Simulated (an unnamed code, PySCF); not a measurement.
System: acetic acid, C₂H₄O₂ (charge 0, singlet). 
Geometry from a B3LYP-D3(BJ)/def2-TZVP (unnamed code) optimisation:
SMILES: C(=O)(C)O
```xyz
8

C     -0.0002     0.1555     0.0020
O      0.1796     1.3444     0.0215
O     -1.2408    -0.3915    -0.0081
H     -1.8728     0.3444     0.0037
C      1.0672    -0.8999    -0.0128
H      2.0452    -0.4283    -0.0186
H      0.9651    -1.5397     0.8649
H      0.9497    -1.5333    -0.8929
```


Property: enthalpy of formation at 298 K (from the atomisation energy, B3LYP-D3(BJ)/def2-TZVP harmonic zero-point and thermal terms from PySCF, and the atoms' enthalpies of formation in the G2/97 table; no spin-orbit terms, and no core term in the frozen-core levels), in kcal/mol. Cores are frozen in the correlated levels unless marked. Open shells are spin-unrestricted. No spin-orbit coupling. No relativistic terms. The coupled-cluster limit lacks core correlation, which all-electron functionals hold. Basis-set limits of correlation are two-point, X^-3; Hartree-Fock from the larger set. The bracket is a focal-point correction in the basis named.

Measured: -103.4 kcal/mol (G2/97 table in ASE (Curtiss et al.)); it holds spin-orbit and relativistic effects, and any other conformers, which these rows lack, and core correlation, which the frozen-core levels lack. This is an older compilation, not checked against later work.

```tsv
level	program	enthalpy of formation at 298 K (kcal/mol)	error against measurement
revPBE-D4/def2-TZVPD	unnamed code + dftd4	-104.8	-1.4
HSE06-D3(BJ)/def2-TZVPD	unnamed code + dftd3	-105.2	-1.8
MP2/STO-3G	unnamed code	-0.8	102.6
RI-MP2/CBS(aug-cc-pVTZ,aug-cc-pVQZ)	unnamed code	-124.5	-21.1
SCS-MP2/aug-cc-pVTZ	unnamed code	-98.1	5.3
CCSD(T)/cc-pVDZ	unnamed code	-39.9	63.5
RI-MP2/CBS(aug-cc-pVTZ,aug-cc-pVQZ)+[CCSD(T)-MP2]/aug-cc-pVTZ	unnamed code	-102.7	0.7
```
